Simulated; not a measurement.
Cubic perovskite BaSnO3: how far can PBE be trusted?

Programs: an electronic-structure code.

```json
[
 {"property": "equilibrium lattice constant a (Å)", "PBE": "4.176", "LDA": "4.083", "HSE06": "4.122", "reference": "4.116*", "PBE less reference": "+1.46 %"},
 {"property": "bulk modulus B0 (GPa)", "PBE": "133", "LDA": "166", "HSE06": "160", "reference": "–", "PBE less reference": "–"},
 {"property": "cohesive energy (eV/atom)", "PBE": "5.05", "LDA": "6.09", "HSE06": "4.87", "reference": "–", "PBE less reference": "–"},
 {"property": "band gap (eV), at the measured cell, all with SOC", "PBE": "1.01", "LDA": "0.83", "HSE06": "2.66", "reference": "2.95*", "PBE less reference": "-1.94 eV"},
 {"property": "elastic constant C11 (GPa)", "PBE": "250", "LDA": "311", "HSE06": "293", "reference": "–", "PBE less reference": "–"},
 {"property": "elastic constant C44 (GPa)", "PBE": "89.7", "LDA": "99.9", "HSE06": "104", "reference": "–", "PBE less reference": "–"},
 {"property": "Voigt–Reuss–Hill shear modulus (GPa)", "PBE": "88.6", "LDA": "103", "HSE06": "102", "reference": "–", "PBE less reference": "–"},
 {"property": "direct gap at Γ (eV), at the measured cell, all with SOC", "PBE": "1.44", "LDA": "1.27", "HSE06": "3.04", "reference": "–", "PBE less reference": "–"}
]
```

PBE is well off the measurement for the lattice constant a (+1.46 %); band gap (-1.94 eV, at least halved by HSE06). Where no measured value is used, PBE differs from HSE06 by -16.9 % in the bulk modulus; from HSE06 by +0.18 eV/atom in the cohesive energy; from HSE06 by -14.7 % in the elastic constant C11; from HSE06 by -13.7 % in the elastic constant C44; from HSE06 by -13.1 % in the Voigt–Reuss–Hill shear modulus; from HSE06 by -1.60 eV in the direct gap at Γ.

A star marks values at room or unstated temperature without corrections; heat and zero-point motion as a rule enlarge cells and lower moduli and gaps.

Called well off clearly beyond 0.41 eV for the band gap (bounds picked here from the quality of each reference); the lattice constant a is called against an uncorrected reference, since a correction would as a rule widen the miss or is far smaller.

The references are measured values: lattice constant a unstated, band gap unstated.

Unless a row names a cell, each level is at its own relaxed cell.

Density-functional gaps are differences of (generalised) Kohn–Sham levels.

Caveats: the relaxation could not lower the start's symmetry, so the cell can be a saddle point above a distorted one (PBE, LDA, HSE06). The program's density-functional and Hartree–Fock values are scalar-relativistic unless marked +SOC, with PAW data made under PBE.

References as tabulated in Lee et al. (2017), arXiv:1707.09778; Kim et al. (2012), arXiv:1207.0764.
